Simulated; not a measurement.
# CH₂Cl₂: one molecule under many settings

Aim: run CH₂Cl₂ under a spread of inputs, and see what each costs and gives.

Computed with an electronic-structure code, Gaussian basis. Level: the settings change from run to run.

## (1) The relaxed structure

The structure was relaxed beforehand with PBE0-D4 in a triple-zeta def2 set.

SMILES `ClCCl`, 5 atoms, charge 0, spin multiplicity 1.

Atoms are counted from 1 here; the program's logs count them from 0.

Bond lengths: Cl1–C2 1.762 Å, C2–Cl3 1.762 Å, C2–H4 1.086 Å, C2–H5 1.086 Å. Angles: Cl1–C2–Cl3 112.9°, Cl1–C2–H4 108.1°, Cl1–C2–H5 108.1°, Cl3–C2–H4 108.1°, Cl3–C2–H5 108.1°, H4–C2–H5 111.4°.

## (2) SPW92/cc-pVTZ

Options: unrestricted orbitals.

in.yaml

```yaml
crystal:
  periodic: [false, false, false]
  atoms:
    - {symbol: Cl, position_ang: [1.640767, -0.353165, 0.256772]}
    - {symbol: C, position_ang: [-0.091128, -0.097422, 0.054602]}
    - {symbol: Cl, position_ang: [-0.464345, 1.269886, -0.992734]}
    - {symbol: H, position_ang: [-0.515057, -0.991443, -0.392473]}
    - {symbol: H, position_ang: [-0.520438, 0.098543, 1.032434]}
basis:
  gaussian: {orbitals: cc-pVTZ}
magnetization: {spin_polarized: true, initial_magnetization: 0}
hamiltonian: {xc: {name: SPW92}}
output: {forces: true}
```

Command:

```console
dft run in.yaml --threads 4 --pin off --events-out ev --progress --plain --max-ram 10444MiB
```

Standard output:

```text
Functional definition: SPW92
  name "SPW92"
  cite "Dirac, Proc. Camb. Phil. Soc. 26, 376 (1930) doi:10.1017/S0305004100016108"
  cite "Slater, Phys. Rev. 81, 385 (1951) doi:10.1103/PhysRev.81.385"
  cite "Perdew & Wang, Phys. Rev. B 45, 13244 (1992) doi:10.1103/PhysRevB.45.13244"
  exchange = slater_x
  correlation = pw_c
830 factors; their error is unknown
mean field evaluation 1: about -26021.3725 eV, gradient 3.0e1 eV
mean field evaluation 2: about -26012.2804 eV, gradient 5.0e1 eV
mean field evaluation 4: about -26025.3589 eV, gradient 1.5e0 eV
mean field evaluation 8: about -26025.3444 eV, gradient 3.4e-2 eV
mean field -26025.34440055 eV, -956.4137661083 hartree, gradient 4.6e-5 eV, S^2 0.000000; 0 other end points of the search recorded, 0 dependent functions left out
the calculation of the forces begins
reference -26025.34442848 eV, -956.4137671347 hartree; 21, 21 occupied and 105, 105 virtual orbitals, 830 factors
Total energy: -26025.34442848 eV, -956.4137671347 hartree
Atom 0 at     1.640767    -0.353165     0.256772 Å, force    -0.019203     0.004385    -0.003427 eV/Å
Atom 1 at    -0.091128    -0.097422     0.054602 Å, force     0.264031     0.216010    -0.164240 eV/Å
Atom 2 at    -0.464345     1.269886    -0.992734 Å, force     0.006088    -0.015115     0.011585 eV/Å
Atom 3 at    -0.515057    -0.991443    -0.392473 Å, force    -0.124596    -0.277274    -0.150253 eV/Å
Atom 4 at    -0.520438     0.098543     1.032434 Å, force    -0.126320     0.071994     0.306335 eV/Å
Dipole moment:    -0.235788    -0.192904     0.146672 e Å
```

It took 1.1 s on 4 threads of Arm Neoverse N1, shared host.

Largest force 0.379 eV/Å, dipole 1.62 D, ⟨S²⟩ 0.000.

## (3) wB97X/cc-pVDZ

This run has atoms shaken by 0.03 Å, density fitting with def2-universal-jkfit.

in.yaml

```yaml
crystal:
  periodic: [false, false, false]
  atoms:
    - {symbol: Cl, position_ang: [1.614774, -0.392453, 0.260692]}
    - {symbol: C, position_ang: [-0.039629, -0.066135, 0.024153]}
    - {symbol: Cl, position_ang: [-0.468241, 1.266866, -0.964362]}
    - {symbol: H, position_ang: [-0.488949, -1.011802, -0.407361]}
    - {symbol: H, position_ang: [-0.505473, 0.083331, 1.000361]}
basis:
  gaussian: {orbitals: cc-pVDZ, fitting: {mean_field: def2-universal-jkfit}}
hamiltonian: {xc: {name: wB97X}}
output: {forces: true}
```

Same command.

Standard output:

```text
Functional definition: wB97X
  name "wB97X"
  cite "Chai & Head-Gordon, J. Chem. Phys. 128, 084106 (2008) doi:10.1063/1.2834918"
  cite "Becke, J. Chem. Phys. 107, 8554 (1997) doi:10.1063/1.475007"
  parameter omega = 0.3/bohr
  parameter cx = 0.157706
  parameter cx1 = 0.726479
  parameter cx2 = 1.04760
  parameter cx3 = -5.70635
  parameter cx4 = 13.2794
  parameter css1 = -4.33879
  parameter css2 = 18.2308
  parameter css3 = -31.7430
  parameter css4 = 17.2901
  parameter cos1 = 2.37031
  parameter cos2 = -11.3995
  parameter cos3 = 6.58405
  parameter cos4 = -3.78132
  # The coefficients of nought are those of the uniform gas.
  exchange = spin_sum(e_x_unif_sr(omega)*poly(b97_u_x, 1 - cx, cx1, cx2, cx3, cx4)) + cx*exact_x_sr(omega)
      + exact_x_lr(omega)
  correlation = spin_sum(e_c_pw_same_spin*poly(b97_u_same, 1, css1, css2, css3, css4))
      + integral(e_c_pw_opposite_spin*poly(b97_u_opposite, 1, cos1, cos2, cos3, cos4))
367 factors; integrals over basis functions are off by at most 2.6e-1 eV
367 factors; integrals over basis functions are off by at most 3.3e-7 eV
mean field evaluation 1: about -26114.1561 eV, gradient 1.1e1 eV
mean field evaluation 2: about -26114.4310 eV, gradient 5.8e0 eV
mean field evaluation 4: about -26114.5107 eV, gradient 3.8e-1 eV
mean field evaluation 8: about -26114.5165 eV, gradient 3.3e-3 eV
mean field -26114.51650977 eV, -959.6907806789 hartree, gradient 5.0e-5 eV, S^2 0.000000; 0 other end points of the search recorded, 0 dependent functions left out
the calculation of the forces begins
reference -26114.51649087 eV, -959.6907799843 hartree; 21, 21 occupied and 39, 39 virtual orbitals, 367 factors
Total energy: -26114.51649087 eV, -959.6907799843 hartree
Atom 0 at     1.614774    -0.392453     0.260692 Å, force     1.912764    -0.003605     0.105804 eV/Å
Atom 1 at    -0.039629    -0.066135     0.024153 Å, force    -2.158629    -2.265453     0.390786 eV/Å
Atom 2 at    -0.468241     1.266866    -0.964362 Å, force    -0.062503     1.152494    -0.931155 eV/Å
Atom 3 at    -0.488949    -1.011802    -0.407361 Å, force     0.312109     1.021883     0.253700 eV/Å
Atom 4 at    -0.505473     0.083331     1.000361 Å, force    -0.003741     0.094681     0.180866 eV/Å
Dipole moment:    -0.223362    -0.187617     0.140415 e Å
```

It took 1.7 s on 4 threads of Arm Neoverse N1, shared host.

Largest force 3.154 eV/Å, dipole 1.55 D.

## (4) HSE06/def2-SVP

Options: finite nuclei, high accuracy.

in.yaml

```yaml
crystal:
  periodic: [false, false, false]
  atoms:
    - {symbol: Cl, position_ang: [1.640767, -0.353165, 0.256772]}
    - {symbol: C, position_ang: [-0.091128, -0.097422, 0.054602]}
    - {symbol: Cl, position_ang: [-0.464345, 1.269886, -0.992734]}
    - {symbol: H, position_ang: [-0.515057, -0.991443, -0.392473]}
    - {symbol: H, position_ang: [-0.520438, 0.098543, 1.032434]}
basis:
  gaussian: {orbitals: def2-SVP, nuclear_model: gaussian}
hamiltonian: {xc: {name: HSE06}}
accuracy: high
```

Same command.

Standard output:

```text
Functional definition: HSE06
  name "HSE06"
  cite "Heyd, Scuseria & Ernzerhof, J. Chem. Phys. 118, 8207 (2003) doi:10.1063/1.1564060"
  cite "Krukau, Vydrov, Izmaylov & Scuseria, J. Chem. Phys. 125, 224106 (2006) doi:10.1063/1.2404663"
  cite "Heyd & Scuseria, J. Chem. Phys. 120, 7274 (2004) doi:10.1063/1.1668634"
  cite "Ernzerhof & Perdew, J. Chem. Phys. 109, 3313 (1998) doi:10.1063/1.476928"
  cite "Perdew, Burke & Ernzerhof, Phys. Rev. Lett. 77, 3865 (1996) doi:10.1103/PhysRevLett.77.3865"
  parent pbe
  parameter a = 0.25
  parameter omega = 0.11/bohr
  # The whole range is PBE's own exchange, as in plane waves. The composition of these papers is wPBEh.
  exchange = pbe_x - a*pbe_x_sr(omega) + a*exact_x_sr(omega)
  correlation = pbe_c
1262 factors; integrals over basis functions are off by at most 3.3e-9 eV
72 factors; integrals over basis functions are off by at most 1.1e-9 eV
mean field evaluation 1: about -26094.9123 eV, gradient 2.0e1 eV
mean field evaluation 2: about -26094.2948 eV, gradient 2.5e1 eV
mean field evaluation 4: about -26095.8652 eV, gradient 3.0e-1 eV
mean field evaluation 8: about -26096.0083 eV, gradient 5.2e-2 eV
mean field evaluation 16: about -26096.0083 eV, gradient 7.6e-7 eV
mean field -26096.00833446 eV, -959.0106177815 hartree, gradient 1.2e-8 eV, S^2 0.000000; 0 other end points of the search recorded, 0 dependent functions left out
reference -26096.00833636 eV, -959.0106178513 hartree; 21, 21 occupied and 39, 39 virtual orbitals, 1262 factors
Total energy: -26096.00833636 eV, -959.0106178513 hartree
```

Run time: 1.9 s. Hardware: 4 threads of Arm Neoverse N1, shared host.

## (5) HSE06/ANO-RCC-VTZP

Set apart from the defaults: finite nuclei, D3(BJ) with three-body dispersion.

Changes to in.yaml since step 4:

```diff
@@ -9,4 +9,4 @@
 basis:
-  gaussian: {orbitals: def2-SVP, nuclear_model: gaussian}
-hamiltonian: {xc: {name: HSE06}}
-accuracy: high
+  gaussian: {orbitals: ANO-RCC-VTZP, nuclear_model: gaussian}
+hamiltonian: {xc: {name: HSE06}, dispersion: d3bjatm}
+output: {forces: true}
```

Launched as before.

Standard output:

```text
Functional definition: HSE06
  name "HSE06"
  cite "Heyd, Scuseria & Ernzerhof, J. Chem. Phys. 118, 8207 (2003) doi:10.1063/1.1564060"
  cite "Krukau, Vydrov, Izmaylov & Scuseria, J. Chem. Phys. 125, 224106 (2006) doi:10.1063/1.2404663"
  cite "Heyd & Scuseria, J. Chem. Phys. 120, 7274 (2004) doi:10.1063/1.1668634"
  cite "Ernzerhof & Perdew, J. Chem. Phys. 109, 3313 (1998) doi:10.1063/1.476928"
  cite "Perdew, Burke & Ernzerhof, Phys. Rev. Lett. 77, 3865 (1996) doi:10.1103/PhysRevLett.77.3865"
  parent pbe
  parameter a = 0.25
  parameter omega = 0.11/bohr
  # The whole range is PBE's own exchange, as in plane waves. The composition of these papers is wPBEh.
  exchange = pbe_x - a*pbe_x_sr(omega) + a*exact_x_sr(omega)
  correlation = pbe_c
1073 factors; their error is unknown
62 factors; integrals over basis functions are off by at most 3.6e-6 eV
mean field evaluation 1: about -26182.2128 eV, gradient 2.9e1 eV
mean field evaluation 2: about -26180.0743 eV, gradient 4.0e1 eV
mean field evaluation 4: about -26184.1236 eV, gradient 6.6e-1 eV
mean field evaluation 8: about -26184.2046 eV, gradient 1.2e-1 eV
mean field -26184.20456689 eV, -962.2517695418 hartree, gradient 3.1e-5 eV, S^2 0.000000; 0 other end points of the search recorded, 0 dependent functions left out
the calculation of the forces begins
reference -26184.20461945 eV, -962.2517714734 hartree; 21, 21 occupied and 105, 105 virtual orbitals, 1073 factors
Total energy: -26184.26849032 eV, -962.2541186847 hartree
Relativity: scalar
Atom 0 at     1.640767    -0.353165     0.256772 Å, force     0.058344    -0.007069     0.005628 eV/Å
Atom 1 at    -0.091128    -0.097422     0.054602 Å, force    -0.082933    -0.067850     0.051589 eV/Å
Atom 2 at    -0.464345     1.269886    -0.992734 Å, force    -0.010626     0.046108    -0.035310 eV/Å
Atom 3 at    -0.515057    -0.991443    -0.392473 Å, force     0.017539     0.028298     0.007208 eV/Å
Atom 4 at    -0.520438     0.098543     1.032434 Å, force     0.017676     0.000513    -0.029114 eV/Å
Dipole moment:    -0.239271    -0.195753     0.148839 e Å
```

It took 4.4 s on 4 threads of Arm Neoverse N1, shared host; peak memory 0.31 GiB.

Largest force 0.119 eV/Å, dipole 1.65 D.

## (6) HSE06/6-31G

This run has unrestricted orbitals, atoms shaken by 0.08 Å, a point charge of -1.00 e beside it, D4 dispersion.

in.yaml

```yaml
crystal:
  periodic: [false, false, false]
  atoms:
    - {symbol: Cl, position_ang: [1.619721, -0.449145, 0.316021]}
    - {symbol: C, position_ang: [-0.039974, -0.046872, 0.007097]}
    - {symbol: Cl, position_ang: [-0.520487, 1.364565, -0.927047]}
    - {symbol: H, position_ang: [-0.381191, -0.976171, -0.363654]}
    - {symbol: H, position_ang: [-0.663934, 0.086473, 1.078128]}
basis:
  gaussian: {orbitals: 6-31G, point_charges: [{charge: -1.00, position_ang: [4.574, 0.983, 0.636]}]}
magnetization: {spin_polarized: true, initial_magnetization: 0}
hamiltonian: {xc: {name: HSE06}, dispersion: d4}
output: {forces: true}
```

Same command.

Standard output:

```text
Functional definition: HSE06
  name "HSE06"
  cite "Heyd, Scuseria & Ernzerhof, J. Chem. Phys. 118, 8207 (2003) doi:10.1063/1.1564060"
  cite "Krukau, Vydrov, Izmaylov & Scuseria, J. Chem. Phys. 125, 224106 (2006) doi:10.1063/1.2404663"
  cite "Heyd & Scuseria, J. Chem. Phys. 120, 7274 (2004) doi:10.1063/1.1668634"
  cite "Ernzerhof & Perdew, J. Chem. Phys. 109, 3313 (1998) doi:10.1063/1.476928"
  cite "Perdew, Burke & Ernzerhof, Phys. Rev. Lett. 77, 3865 (1996) doi:10.1103/PhysRevLett.77.3865"
  parent pbe
  parameter a = 0.25
  parameter omega = 0.11/bohr
  # The whole range is PBE's own exchange, as in plane waves. The composition of these papers is wPBEh.
  exchange = pbe_x - a*pbe_x_sr(omega) + a*exact_x_sr(omega)
  correlation = pbe_c
475 factors; integrals over basis functions are off by at most 1.9e-4 eV
60 factors; integrals over basis functions are off by at most 3.0e-7 eV
mean field evaluation 1: about -26101.2986 eV, gradient 8.7e0 eV
mean field evaluation 2: about -26101.2049 eV, gradient 9.7e0 eV
mean field evaluation 4: about -26101.6994 eV, gradient 3.4e-1 eV
mean field evaluation 8: about -26101.6929 eV, gradient 3.5e-3 eV
mean field -26101.69285739 eV, -959.2195201464 hartree, gradient 1.3e-5 eV, S^2 0.000000; 0 other end points of the search recorded, 0 dependent functions left out
the calculation of the forces begins
reference -26101.69287829 eV, -959.2195209144 hartree; 21, 21 occupied and 18, 18 virtual orbitals, 475 factors
Total energy: -26101.76369879 eV, -959.2221235195 hartree
Atom 0 at     1.619721    -0.449145     0.316021 Å, force     2.418344     0.636952     0.353069 eV/Å
Atom 1 at    -0.039974    -0.046872     0.007097 Å, force    -3.004076    -0.925067     4.767301 eV/Å
Atom 2 at    -0.520487     1.364565    -0.927047 Å, force    -0.029770     1.110941    -1.198791 eV/Å
Atom 3 at    -0.381191    -0.976171    -0.363654 Å, force    -1.328364    -0.441626    -1.217247 eV/Å
Atom 4 at    -0.663934     0.086473     1.078128 Å, force     1.947484    -0.297901    -2.720782 eV/Å
Dipole moment:    -0.006549    -0.289250     0.192097 e Å
```

It took 1.1 s on 4 threads of Arm Neoverse N1, shared host.

Largest force 5.710 eV/Å, dipole 1.67 D, ⟨S²⟩ 0.000.

(Continued in part 2 of 2.)
